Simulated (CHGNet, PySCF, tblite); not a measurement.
Ladder of methods for the cohesive energy of diamond

Reference value: 7.55 eV/atom (measured, static lattice: zero-point vibration energy added; as tabulated in Mejia-Rodriguez and Trickey (2018), arXiv:1807.09216).

Task: What do GFN1-xTB, CHGNet-r²SCAN, PBE, Hartree–Fock, MP2, CCSD, CCSD(T) give, and how far is each from the reference?

Result: 
```
level (code)          value (eV/atom)  cell (Å³/atom)  error (eV/atom)
--------------------  ---------------  --------------  ---------------
GFN1-xTB (tblite)               10.80            5.57            +3.25
CHGNet-r²SCAN                    6.28            5.64            -1.27
PBE (PySCF)               7.72 ± 0.04            5.70            +0.17
Hartree–Fock (PySCF)       5.36 ± 0.1            5.59            -2.19
MP2 (PySCF)                8.10 ± 0.1            5.53            +0.55
CCSD (PySCF)               7.53 ± 0.1            5.55            -0.02
CCSD(T) (PySCF)            7.69 ± 0.1            5.60            +0.14
```

Leaving aside GFN1-xTB (doubt noted below), CHGNet-r²SCAN (doubt noted below): Of the ranked levels CCSD (-0.02 eV/atom) comes nearest by the printed values, but its bar overlaps that of CCSD(T), so the order of these two is not settled. Farthest off among them: Hartree–Fock (-2.19 eV/atom). Within 0.5 eV/atom: PBE, CCSD, CCSD(T); MP2 lies outside by less than its bar.

A ± on a computed value is a rough bar: the spread of its extrapolation, a floor set from checks against published values, or a statistical error. GFN1-xTB: the free atoms are run in the same model without spin. GFN1-xTB: the method was fitted mainly to molecules. GFN1-xTB: the run uses a supercell at the zone centre in place of a k mesh. CHGNet-r²SCAN: free atoms can lie outside what these potentials were trained on. Each level is taken at its own relaxed cell.

Machine-learned potentials (CHGNet-r²SCAN) are trained on DFT data: a solid inside that data is no test of them.

Differences are worked out from the printed values.
